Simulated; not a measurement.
# B2H2 (triplet): one geometry, many settings at distance B1–B2 = 2.173 Å

What do other methods and options give for B2H2 (triplet) at this geometry, and how long do they take?

The runs use an electronic-structure code, Gaussian basis; the settings change from run to run.

11 further runs of the same task are left out: 10 that didn't finish, 1 set aside as unsound or not needed.

**1. What is computed**

The geometry derives from a PBE0/def2-TZVP stationary point (not a proven minimum). One bond is set to the value named and the two fragments are kept rigid.

4 atoms, charge 0, spin multiplicity 3.

Atoms are counted from 1 here; the program's logs count them from 0.

Bond lengths: B1–H3 1.197 Å, B1–H4 1.197 Å. Angles: H3–B1–H4 122.2°.

**2. CASSCF(12,7)/STO-3G**

The input, in.yaml:

```yaml
crystal:
  periodic: [false, false, false]
  atoms:
    - {symbol: B, position_ang: [0.000000, 0.000000, 0.944518]}
    - {symbol: B, position_ang: [0.000000, 0.000000, -1.228482]}
    - {symbol: H, position_ang: [0.000000, 1.047868, 1.522880]}
    - {symbol: H, position_ang: [0.000000, -1.047868, 1.522880]}
basis:
  gaussian: {orbitals: STO-3G, point_charges: [{charge: 0.50, position_ang: [3.369, -0.825, 0.186]}]}
magnetization: {spin_polarized: false, initial_magnetization: 2}
correlation: {active_space: {window: {electrons: 12, orbitals: 7}}}
accuracy: high
output: {forces: true}
```

Run with:

```console
> dft run in.yaml --threads 1 --pin off --events-out ev --progress --plain --max-ram 2393MiB
```

Standard output:

```text
Functional definition: HF
  name "HF"
  cite "Fock, Z. Phys. 61, 126 (1930) doi:10.1007/BF01340294"
  parent pbe
  exchange = exact_x
  correlation = 0
186 factors; integrals over basis functions are off by at most 2.5e-8 eV
mean field evaluation 1: about -1347.9835 eV, gradient 1.0e1 eV
mean field evaluation 2: about -1347.9970 eV, gradient 1.0e1 eV
mean field evaluation 4: about -1349.2676 eV, gradient 2.3e0 eV
mean field evaluation 8: about -1349.0694 eV, gradient 3.1e0 eV
mean field evaluation 16: about -1350.3123 eV, gradient 1.3e-5 eV
mean field evaluation 32: about -1350.0103 eV, gradient 5.2e-2 eV
mean field -1350.31226659 eV, -49.6230605226 hartree, gradient 5.3e-8 eV, S^2 2.000000; 6 other end points of the search recorded, 0 dependent functions left out
reference -1350.31226659 eV, -49.6230605226 hartree; 7, 5 occupied and 5, 7 virtual orbitals, 186 factors
state -1350.31226815 eV, -49.6230605800 hartree
the calculation of the forces begins
Total energy: -1350.31226815 eV, -49.6230605800 hartree
Atom 0 at     0.000000     0.000000     0.944518 Å, force    -0.240323     0.043607    -5.104732 eV/Å
Atom 1 at     0.000000     0.000000    -1.228482 Å, force     0.080398    -0.011350     6.141787 eV/Å
Atom 2 at     0.000000     1.047868     1.522880 Å, force     0.068376    -1.038480    -0.508469 eV/Å
Atom 3 at     0.000000    -1.047868     1.522880 Å, force     0.090559     1.013364    -0.503791 eV/Å
Dipole moment:    -0.038053     0.012573    -0.083852 e Å
```

Wall time 0.18 s (1 thread of Arm Neoverse V1, shared host).

From the report: 49 determinants; active occupations 2.00, 2.00, 2.00, 2.00, 2.00, 1.00, 1.00. With so small a space the active step adds no correlation: the energy is the mean field's.

**3. BCCD(T) on ROHF/6-31G**

The input, in.yaml:

```yaml
crystal:
  periodic: [false, false, false]
  atoms:
    - {symbol: B, position_ang: [0.000000, 0.000000, 0.944518]}
    - {symbol: B, position_ang: [0.000000, 0.000000, -1.228482]}
    - {symbol: H, position_ang: [0.000000, 1.047868, 1.522880]}
    - {symbol: H, position_ang: [0.000000, -1.047868, 1.522880]}
basis:
  gaussian: {orbitals: 6-31G}
magnetization: {spin_polarized: false, initial_magnetization: 2}
correlation: {method: bccd_t, electrons: outside_noble_gas}
scf: {lower_state_search: off}
```

The command is unchanged.

Standard output, shortened:

```text
Functional definition: HF
  name "HF"
  cite "Fock, Z. Phys. 61, 126 (1930) doi:10.1007/BF01340294"
  parent pbe
[...]
316 factors; integrals over basis functions are off by at most 2.6e-4 eV
[...]
mean field -1368.99876339 eV, -50.3097766138 hartree, gradient 8.4e-6 eV, S^2 2.000000; 0 other end points of the search recorded, 0 dependent functions left out
2 core orbitals not correlated: weight in the atoms' cores, before any rotation towards them, 1.000 or more for the frozen orbitals, at most 0.000 for the correlated occupied ones
reference -1368.99876339 eV, -50.3097766138 hartree; 5, 3 occupied and 15, 17 virtual orbitals, 316 factors
second order -2.05407995 eV of doubles, -0.02531402 eV of singles
cycle   1  -2.57424256 eV  change   -4.9e-1 eV  update   7.9e-2
[...]
cycle  14  -2.95800824 eV  change   -3.2e-6 eV  update   2.8e-6
perturbative correction -0.10948034 eV, -0.0040233281 hartree
Total energy: -1372.06625196 eV, -50.4225047396 hartree
Checks for a lower state left out: stability, starts, cluster_reference, orbital_swaps, neighbouring_geometries, increment
```

Wall time 0.48 s (1 thread of Arm Neoverse V1, shared host).

From the report: correlation -3.0675 eV; largest double amplitude 0.11.

**4. MRCISD+Q(6,7)/6-31G**

in.yaml, as its differences from that of step 3:

```diff
@@ -10,3 +10,3 @@
 magnetization: {spin_polarized: false, initial_magnetization: 2}
-correlation: {method: bccd_t, electrons: outside_noble_gas}
-scf: {lower_state_search: off}
+correlation: {method: fic_mrcisd_q, electrons: all, active_space: {window: {electrons: 6, orbitals: 7}}}
+scf: {lower_state_search: light}
```

The command is unchanged.

Standard output, shortened:

```text
Functional definition: HF
  name "HF"
  cite "Fock, Z. Phys. 61, 126 (1930) doi:10.1007/BF01340294"
  parent pbe
[...]
316 factors; integrals over basis functions are off by at most 2.6e-4 eV
[...]
mean field -1368.99876339 eV, -50.3097766138 hartree, gradient 8.4e-6 eV, S^2 2.000000; 6 other end points of the search recorded, 0 dependent functions left out
reference -1368.99876339 eV, -50.3097766138 hartree; 7, 5 occupied and 15, 17 virtual orbitals, 316 factors
state -1370.40151582 eV, -50.3613268150 hartree
contracted CI cycle   1: correlation 0.00000000 eV, 0.0000000000 hartree, residual 9.44e0 eV
contracted CI cycle   2: correlation -1.54007357 eV, -0.0565966599 hartree, residual 2.33e0 eV
contracted CI cycle   3: correlation -1.64457211 eV, -0.0604369102 hartree, residual 8.68e-1 eV
contracted CI cycle   4: correlation -1.66249880 eV, -0.0610957039 hartree, residual 3.70e-1 eV
[...]
contracted CI cycle   5: correlation -1.77238251 eV, -0.0651338558 hartree, residual 4.93e-2 eV
contracted CI cycle   6: correlation -1.77244472 eV, -0.0651361419 hartree, residual 1.69e-2 eV
contracted CI cycle   7: correlation -1.77245086 eV, -0.0651363677 hartree, residual 5.41e-3 eV
contracted CI cycle   8: correlation -1.77245146 eV, -0.0651363897 hartree, residual 1.86e-3 eV
contracted CI cycle   9: correlation -1.77245153 eV, -0.0651363923 hartree, residual 6.06e-4 eV
state -1370.32251180 eV, -50.3584234707 hartree; corrected -1372.16671644 eV, -50.4261967413 hartree
state -1370.32251180 eV, -50.3584234707 hartree; corrected -1372.16671644 eV, -50.4261967413 hartree
the orbitals are reached from a further start. From the first start the search ends at -1370.40147949 eV, -50.3613254799 hartree
WARN: the results are in doubt because another end's mean lies 0.079 eV lower, and its corrected mean 0.020 eV higher
Total energy: -1372.16671644 eV, -50.4261967413 hartree
In doubt: another end's mean lies 0.079 eV lower, and its corrected mean 0.020 eV higher
```

Run time: 6.5 s. Hardware: 1 thread of Arm Neoverse V1, shared host.

From the report: 304 determinants; active occupations 1.99, 1.91, 0.99, 0.97, 0.05, 0.04, 0.04. The program marks this result as in doubt; its last lines say why.

**5. CCSD/6-31G**

The input, in.yaml:

```yaml
crystal:
  periodic: [false, false, false]
  atoms:
    - {symbol: B, position_ang: [0.000000, 0.000000, 0.944518]}
    - {symbol: B, position_ang: [0.000000, 0.000000, -1.228482]}
    - {symbol: H, position_ang: [0.000000, 1.047868, 1.522880]}
    - {symbol: H, position_ang: [0.000000, -1.047868, 1.522880]}
basis:
  gaussian: {orbitals: 6-31G}
magnetization: {spin_polarized: true, initial_magnetization: 2}
hamiltonian: {xc: {name: PBE0}, pseudopotentials: {relativity: scalar}}
correlation: {method: ccsd, electrons: outside_noble_gas}
```

The command is unchanged.

Standard output, shortened:

```text
Functional definition: PBE0
  name "PBE0"
  cite "Adamo & Barone, J. Chem. Phys. 110, 6158 (1999) doi:10.1063/1.478522"
  cite "Perdew, Burke & Ernzerhof, Phys. Rev. Lett. 77, 3865 (1996) doi:10.1103/PhysRevLett.77.3865"
  parent pbe
[...]
316 factors; integrals over basis functions are off by at most 2.6e-4 eV
[...]
mean field -1376.51074327 eV, -50.5858367826 hartree, gradient 6.8e-7 eV, S^2 2.006591; 4 other end points of the search recorded, 0 dependent functions left out
2 core orbitals not correlated: weight in the atoms' cores, before any rotation towards them, 1.000 or more for the frozen orbitals, at most 0.000 for the correlated occupied ones
reference -1369.07265467 eV, -50.3124920685 hartree; 5, 3 occupied and 15, 17 virtual orbitals, 316 factors
second order -2.37348816 eV of doubles, -0.14160864 eV of singles
cycle   1  -2.92279078 eV  change   -4.1e-1 eV  update   7.5e-2
[...]
cycle  12  -3.21067050 eV  change   -1.7e-6 eV  update   6.6e-6
Total energy: -1372.28332518 eV, -50.4304820332 hartree
Relativity: scalar
```

Wall time 1.1 s (1 thread of Arm Neoverse V1, shared host).

From the report: ⟨S²⟩ of the determinant 2.007 (pure triplet: 2.00); correlation -3.2107 eV; T1 0.017; largest double amplitude 0.11. The orbitals are Kohn-Sham ones, so correlation energy and T1 don't compare with those on Hartree-Fock orbitals.

**6. MRCISD+Q(relaxed)(4,3)/6-31G**

The input, in.yaml:

```yaml
crystal:
  periodic: [false, false, false]
  atoms:
    - {symbol: B, position_ang: [0.000000, 0.000000, 0.944518]}
    - {symbol: B, position_ang: [0.000000, 0.000000, -1.228482]}
    - {symbol: H, position_ang: [0.000000, 1.047868, 1.522880]}
    - {symbol: H, position_ang: [0.000000, -1.047868, 1.522880]}
basis:
  gaussian: {orbitals: 6-31G, point_charges: [{charge: -0.50, position_ang: [4.549, -0.024, 0.725]}]}
magnetization: {spin_polarized: false, initial_magnetization: 2}
correlation: {method: fic_mrcisd_q_relaxed, electrons: all, active_space: {window: {electrons: 4, orbitals: 3}}}
```

Launched as before.

Standard output, shortened:

```text
Functional definition: HF
  name "HF"
  cite "Fock, Z. Phys. 61, 126 (1930) doi:10.1007/BF01340294"
  parent pbe
[...]
316 factors; integrals over basis functions are off by at most 2.6e-4 eV
[...]
mean field -1369.01870155 eV, -50.3105093279 hartree, gradient 2.5e-6 eV, S^2 2.000000; 4 other end points of the search recorded, 0 dependent functions left out
reference -1369.01870155 eV, -50.3105093279 hartree; 7, 5 occupied and 15, 17 virtual orbitals, 316 factors
state -1369.01870155 eV, -50.3105093279 hartree
contracted CI cycle   1: correlation 0.00000000 eV, 0.0000000000 hartree, residual 1.16e1 eV
contracted CI cycle   2: correlation -2.59329858 eV, -0.0953019650 hartree, residual 2.46e0 eV
contracted CI cycle   3: correlation -2.76366662 eV, -0.1015628750 hartree, residual 9.83e-1 eV
contracted CI cycle   4: correlation -2.79505609 eV, -0.1027164168 hartree, residual 4.60e-1 eV
contracted CI cycle   5: correlation -2.80221887 eV, -0.1029796441 hartree, residual 2.40e-1 eV
contracted CI cycle   6: correlation -2.80401703 eV, -0.1030457253 hartree, residual 9.83e-2 eV
contracted CI cycle   7: correlation -2.80428839 eV, -0.1030556975 hartree, residual 3.53e-2 eV
contracted CI cycle   8: correlation -2.80432336 eV, -0.1030569827 hartree, residual 1.40e-2 eV
contracted CI cycle   9: correlation -2.80432883 eV, -0.1030571837 hartree, residual 6.49e-3 eV
contracted CI cycle  10: correlation -2.80432989 eV, -0.1030572226 hartree, residual 2.45e-3 eV
contracted CI cycle  11: correlation -2.80433005 eV, -0.1030572285 hartree, residual 9.08e-4 eV
contracted CI cycle  12: correlation -2.80433007 eV, -0.1030572292 hartree, residual 2.89e-4 eV
state -1369.01870155 eV, -50.3105093279 hartree; corrected -1372.11344602 eV, -50.4242390895 hartree
WARN: 1 active orbitals are nearly empty or full. The corrections depend on them more than the energy does, and are more stable in an active space without them
Total energy: -1372.11344602 eV, -50.4242390895 hartree
```

Wall time 0.45 s (1 thread of Arm Neoverse V1, shared host).

From the report: 9 determinants; active occupations 2.00, 1.00, 1.00. The report marks this result as in doubt.

**7. CCSD(T)/6-31G**

The input, in.yaml:

```yaml
crystal:
  periodic: [false, false, false]
  atoms:
    - {symbol: B, position_ang: [0.000000, 0.000000, 0.944518]}
    - {symbol: B, position_ang: [0.000000, 0.000000, -1.228482]}
    - {symbol: H, position_ang: [0.000000, 1.047868, 1.522880]}
    - {symbol: H, position_ang: [0.000000, -1.047868, 1.522880]}
basis:
  gaussian: {orbitals: 6-31G}
magnetization: {spin_polarized: false, initial_magnetization: 2}
hamiltonian: {xc: {name: PBE}}
correlation: {method: ccsd_t, electrons: all}
scf: {lower_state_search: off}
output: {forces: true}
```

The command is unchanged.

Standard output, shortened:

```text
Functional definition: PBE
  name "PBE"
  cite "Perdew, Burke & Ernzerhof, Phys. Rev. Lett. 77, 3865 (1996) doi:10.1103/PhysRevLett.77.3865"
  parent pbe
[...]
316 factors; integrals over basis functions are off by at most 2.6e-4 eV
[...]
mean field -1375.85020539 eV, -50.5615624632 hartree, gradient 2.7e-6 eV, S^2 2.000000; 0 other end points of the search recorded, 0 dependent functions left out
reference -1368.43966733 eV, -50.2892302127 hartree; 7, 5 occupied and 15, 17 virtual orbitals, 316 factors
second order -2.58646935 eV of doubles, -0.32847978 eV of singles
cycle   1  -3.27770270 eV  change   -3.7e-1 eV  update   7.8e-2
[...]
cycle  15  -3.56640999 eV  change   -3.7e-7 eV  update   4.0e-7
perturbative correction -0.12160111 eV, -0.0044687582 hartree
WARN: these amplitudes may be one of several solutions (largest doubles amplitude 0.11, level shift 0.02 eV)
[...]
Total energy: -1372.12767843 eV, -50.4247621206 hartree
Atom 0 at     0.000000     0.000000     0.944518 Å, force     0.000000    -0.000000    -2.625253 eV/Å
Atom 1 at     0.000000     0.000000    -1.228482 Å, force    -0.000000     0.000000     3.213919 eV/Å
Atom 2 at     0.000000     1.047868     1.522880 Å, force     0.000000     0.305186    -0.294333 eV/Å
Atom 3 at     0.000000    -1.047868     1.522880 Å, force    -0.000000    -0.305186    -0.294333 eV/Å
Dipole moment:     0.000000    -0.000000    -0.073951 e Å
Checks for a lower state left out: starts, cluster_reference, orbital_swaps, neighbouring_geometries, increment
```

It took 1.6 s on 1 thread of Arm Neoverse V1, shared host.

From the report: correlation -3.6880 eV; T1 0.026; largest double amplitude 0.11. The orbitals are Kohn-Sham ones, so correlation energy and T1 don't compare with those on Hartree-Fock orbitals. The report flags that the cluster equations may have other roots.

**8. CCSDT(Q)/def2-SVP**

in.yaml, as its differences from that of step 7:

```diff
@@ -8,7 +8,6 @@
 basis:
-  gaussian: {orbitals: 6-31G}
+  gaussian: {orbitals: def2-SVP}
 magnetization: {spin_polarized: false, initial_magnetization: 2}
-hamiltonian: {xc: {name: PBE}}
-correlation: {method: ccsd_t, electrons: all}
+hamiltonian: {xc: {name: r2SCAN}}
+correlation: {method: ccsdt_q, electrons: outside_noble_gas, diis_vectors: 12}
 scf: {lower_state_search: off}
-output: {forces: true}
```

The command is unchanged.

Standard output, shortened:

```text
Functional definition: r2SCAN
  name "r2SCAN"
  cite "Furness, Kaplan, Ning, Perdew & Sun, J. Phys. Chem. Lett. 11, 8208 (2020) doi:10.1021/acs.jpclett.0c02405"
  cite "Furness, Kaplan, Ning, Perdew & Sun, J. Phys. Chem. Lett. 11, 9248 (2020) doi:10.1021/acs.jpclett.0c03077"
  parent r2scan
[...]
692 factors; integrals over basis functions are off by at most 1.9e-7 eV
[...]
mean field -1376.38651661 eV, -50.5812715370 hartree, gradient 2.4e-6 eV, S^2 2.000000; 0 other end points of the search recorded, 0 dependent functions left out
2 core orbitals not correlated: weight in the atoms' cores, before any rotation towards them, 1.000 or more for the frozen orbitals, at most 0.000 for the correlated occupied ones
reference -1367.87971069 eV, -50.2686521858 hartree; 5, 3 occupied and 31, 33 virtual orbitals, 692 factors
second order -3.69458194 eV of doubles, -0.26982712 eV of singles
cycle   1  -4.41157201 eV  change   -4.5e-1 eV  update   8.2e-2
[...]
cycle  18  -4.90056152 eV  change   -5.6e-7 eV  update   4.7e-7
perturbative correction -0.00995347 eV, -0.0003657831 hartree
Total energy: -1372.79022568 eV, -50.4491102833 hartree
Checks for a lower state left out: stability, starts, cluster_reference, orbital_swaps, neighbouring_geometries, increment
```

Run time: 12 s. Hardware: 1 thread of Arm Neoverse V1, shared host.

From the report: correlation -4.9105 eV; T1 0.022; largest double amplitude 0.11. The orbitals are Kohn-Sham ones, so correlation energy and T1 don't compare with those on Hartree-Fock orbitals.

**9. CASCI(8,6)/6-31G**

in.yaml, as its differences from that of step 8:

```diff
@@ -8,6 +8,4 @@
 basis:
-  gaussian: {orbitals: def2-SVP}
+  gaussian: {orbitals: 6-31G}
 magnetization: {spin_polarized: false, initial_magnetization: 2}
-hamiltonian: {xc: {name: r2SCAN}}
-correlation: {method: ccsdt_q, electrons: outside_noble_gas, diis_vectors: 12}
-scf: {lower_state_search: off}
+correlation: {active_space: {window: {electrons: 8, orbitals: 6}, fixed_orbitals: true}}
```

Launched as before.

Standard output:

```text
Functional definition: HF
  name "HF"
  cite "Fock, Z. Phys. 61, 126 (1930) doi:10.1007/BF01340294"
  parent pbe
  exchange = exact_x
  correlation = 0
316 factors; integrals over basis functions are off by at most 2.6e-4 eV
mean field evaluation 1: about -1367.0611 eV, gradient 1.1e1 eV
mean field evaluation 2: about -1367.0589 eV, gradient 1.1e1 eV
mean field evaluation 4: about -1368.4870 eV, gradient 2.2e0 eV
mean field evaluation 8: about -1368.9903 eV, gradient 3.9e-1 eV
mean field evaluation 16: about -1368.1028 eV, gradient 5.5e0 eV
mean field evaluation 32: about -1368.9680 eV, gradient 3.6e-1 eV
mean field -1368.99876339 eV, -50.3097766138 hartree, gradient 8.4e-6 eV, S^2 2.000000; 6 other end points of the search recorded, 0 dependent functions left out
reference -1368.99876339 eV, -50.3097766138 hartree; 7, 5 occupied and 15, 17 virtual orbitals, 316 factors
state -1369.17862350 eV, -50.3163863510 hartree
Total energy: -1369.17862350 eV, -50.3163863510 hartree
```

Run time: 0.15 s. Hardware: 1 thread of Arm Neoverse V1, shared host.

From the report: 48 determinants; active occupations 2.00, 2.00, 1.98, 1.00, 1.00, 0.02.

**10. NEVPT4(SD)(4,5)/6-31G**

in.yaml, as its differences from that of step 9:

```diff
@@ -10,2 +10,2 @@
 magnetization: {spin_polarized: false, initial_magnetization: 2}
-correlation: {active_space: {window: {electrons: 8, orbitals: 6}, fixed_orbitals: true}}
+correlation: {method: fic_nevpt4_sd, electrons: outside_noble_gas, active_space: {window: {electrons: 4, orbitals: 5}}}
```

The command is unchanged.

Standard output, shortened:

```text
Functional definition: HF
  name "HF"
  cite "Fock, Z. Phys. 61, 126 (1930) doi:10.1007/BF01340294"
  parent pbe
[...]
316 factors; integrals over basis functions are off by at most 2.6e-4 eV
[...]
mean field -1368.99876339 eV, -50.3097766138 hartree, gradient 8.4e-6 eV, S^2 2.000000; 6 other end points of the search recorded, 0 dependent functions left out
reference -1368.99876339 eV, -50.3097766138 hartree; 7, 5 occupied and 15, 17 virtual orbitals, 316 factors
state -1369.93769638 eV, -50.3442817648 hartree
state -1369.93769638 eV, -50.3442817648 hartree; corrected -1371.94349497 eV, -50.4179935034 hartree
state -1369.82346234 eV, -50.3400837415 hartree
state -1369.82346234 eV, -50.3400837415 hartree; corrected -1371.89588125 eV, -50.4162437315 hartree
state -1369.93769638 eV, -50.3442817648 hartree; corrected -1371.94349497 eV, -50.4179935034 hartree
the orbitals are reached from a further start. From the first start the search ends at -1369.82329381 eV, -50.3400775480 hartree
Total energy: -1371.94349497 eV, -50.4179935034 hartree
```

Run time: 1.1 s. Hardware: 1 thread of Arm Neoverse V1, shared host.

From the report: 48 determinants; active occupations 1.94, 1.00, 0.98, 0.05, 0.03.

**11. All runs side by side**

Where basis and cores are those of an earlier FCI/6-31G run (-1372.1167 eV), and the state is the same kind, the miss against it is given. † marks a result that the program doubts.

```csv
level,correlated,functions,energy (eV),from FCI (meV),time
"CASSCF(12,7)/STO-3G (beside a point charge)",,12,-1350.3123,,0.18 s
BCCD(T) on ROHF/6-31G,outside noble gas,22,-1372.0663,50.4,0.48 s
"MRCISD+Q(6,7)/6-31G †",all,22,-1372.1667,,6.5 s
"CCSD/6-31G (on PBE0 orbitals, relativity set)",outside noble gas,22,-1372.2833,,1.1 s
"MRCISD+Q(relaxed)(4,3)/6-31G (beside a point charge) †",all,22,-1372.1134,,0.45 s
CCSD(T)/6-31G (on PBE orbitals) †,all,22,-1372.1277,,1.6 s
CCSDT(Q)/def2-SVP (on r2SCAN orbitals),outside noble gas,38,-1372.7902,,12 s
"CASCI(8,6)/6-31G",,22,-1369.1786,2938.0,0.15 s
"NEVPT4(SD)(4,5)/6-31G",outside noble gas,22,-1371.9435,173.2,1.1 s
```

**12. Results**

| quantity | value |
| --- | --- |
| runs | 9 |
| quickest | CASCI(8,6)/6-31G, 0.15 s |
| slowest | CCSDT(Q)/def2-SVP (on r2SCAN orbitals), 12 s |

What this shows: Total energies in different bases, with other cores or another treatment of relativity can't be set against each other. CCSDT(Q)/def2-SVP (on r2SCAN orbitals) took 77 times as long as CASCI(8,6)/6-31G; the jobs differ in more than the method. Among the correlated runs with a miss given, it spans +50 to +173 meV. Hartree-Fock, CASSCF and CASCI lack dynamic correlation by design.
